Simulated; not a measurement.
Property card for CdSe

CdSe:
```xyz
2
Lattice="0.0000 3.0666 3.0666 3.0666 0.0000 3.0666 3.0666 3.0666 0.0000" Properties=species:S:1:pos:R:3 pbc="T T T"
Se     4.6000     4.6000     4.6000
Cd     0.0000     0.0000     0.0000
```

Space group F-43m (No. 216), zinc blende; conventional cell a = b = c = 6.1333 Å, α = β = γ = 90.00°.

Method: DFT-r²SCAN with PAW potentials. Geometry: relaxed at this level of theory. Other levels are named where they apply.

Cell and energy:

Volume per atom: 28.84 Å³
Density: 5.51 g/cm³
Formation energy from the elements (no fitted shifts): -0.76 eV/atom

Electronic structure:

Band gap: 1.04 eV (direct)
Valence-band maximum: at Γ
Conduction-band minimum: at Γ
Electron effective mass: 0.093 mₑ (isotropic)
Electron effective mass with spin–orbit coupling: 0.091 mₑ (isotropic)
Hole effective mass, band 1 of 3 at the edge: 0.70 along [100], 3.2 along [110], 1.5 along [111] (mₑ)
Hole effective mass, band 2 of 3 at the edge: 0.70 along [100], 0.70 along [110], 1.5 along [111] (mₑ)
Hole effective mass, band 3 of 3 at the edge: 0.099 along [100], 0.089 along [110], 0.086 along [111] (mₑ)
HSE06 gap on the r²SCAN cell: 1.49 eV
Gap with spin–orbit coupling: 0.92 eV

Mechanics:

Bulk modulus (Birch–Murnaghan fit): 51.5 GPa
Pressure derivative B′: 4.6
Elastic constants (relaxed ions, GPa): C11 = 63.0, C12 = 45.9, C44 = 22.5
Mechanical stability: stable (all eigenvalues of C positive)
Hill bulk and shear moduli: 51.6 and 15.3 GPa
Young's modulus: 41.7 GPa
Poisson's ratio: 0.37
Debye temperature from the elastic constants: 182 K
Piezoelectric stress constants (proper, relaxed ions, C/m²): e14 = e25 = e36 = -0.17

Dielectric response:

- Electronic dielectric constant ε∞ (DFPT): 6.56
- Static dielectric constant ε0 (ions relaxed, cell fixed): 10.1
- Born charges (a third of the trace): Se -2.26, Cd +2.26 e
- Largest static χ(2) component: 76 pm/V

Phonons:

- Highest zone-centre frequency (without LO–TO term): 163 cm⁻¹
- Zone-centre stability: no imaginary mode at Γ
- Dynamical stability on the path: stable (no imaginary branch)
- Zero-point energy: 22.7 meV/atom
- Vibrational entropy at 300 K: 43.3 J/(K·mol of atoms)

Charges:

- Bader charges: Se -0.82, Cd +0.82 e

Measured values beside these (the calculation is for a static lattice, so differences also hold thermal and zero-point effects unless the basis says static lattice):

| quantity | measured | r²SCAN | basis and source |
|---|---|---|---|
| gap (eV) | 1.77 | 1.04 (0.92 with spin–orbit coupling); HSE06 1.49 | 0 K or low temperature; as given in arXiv:1206.3780 |
| a (Å) | 6.077 | 6.133 | room temperature; as given in arXiv:1206.3780 |

The r²SCAN relaxation kept the symmetry of its start. Signs of piezoelectric constants follow the polarity of the cell as given. The references are the lowest solids computed at this level, not always the standard phases. Spin–orbit coupling is left out wherever it is not named.

Potentials: the later of the program's two PAW sets.
